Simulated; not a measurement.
Data sheet: AlN (DFT)

AlN:
```
CELL_PARAMETERS angstrom
      0.00000     2.18275     2.18275
      2.18275     0.00000     2.18275
      2.18275     2.18275     0.00000
ATOMIC_POSITIONS crystal
  N  0.75000 0.75000 0.75000
  Al 0.00000 0.00000 0.00000
```

Space group F-43m (No. 216), zinc blende; conventional cell a = 4.366 Å, b = 4.366 Å, c = 4.366 Å, α = 90.00°, β = 90.00°, γ = 90.00°.

Method: the unnamed program at the HSE06 level (PAW). The cell and atoms are relaxed at this level. Other levels are named where they apply.

### Cell and energy

```yaml
volume_per_atom: 10.40 Å³
density: 3.27 g/cm³
```

### Electronic structure

```yaml
band_gap: 4.56 eV (indirect)
valence_band_maximum: at Γ
conduction_band_minimum: at X (3 equivalent valleys)
smallest_direct_gap_on_the_standard_path: 5.58 eV
```

### Mechanics

```yaml
Bulk modulus (Birch–Murnaghan fit): 212 GPa
Pressure derivative B′: 3.8
```

### Charges

```yaml
bader_charges: N -2.46, Al +2.46 e
```

Measured values beside these (the calculation is for a static lattice, so differences also hold thermal and zero-point effects unless the basis says static lattice):

| quantity | measured | HSE06 | basis and source |
|---|---|---|---|
| gap (eV) | 5.34 | 4.56 | temperature not stated; as given in Daiki Deguchi, Kazunori Sato, Hiori Kino et al., Japanese Journal of Applied Physics (2016), arXiv:1512.06930 |

Symmetry was held in the HSE06 relaxation. The hybrid was solved on a coarse mesh, the path and, where they were found, the r²SCAN edge points; its band edges are the extreme levels among these.

Potentials: the later of the program's two PAW sets.
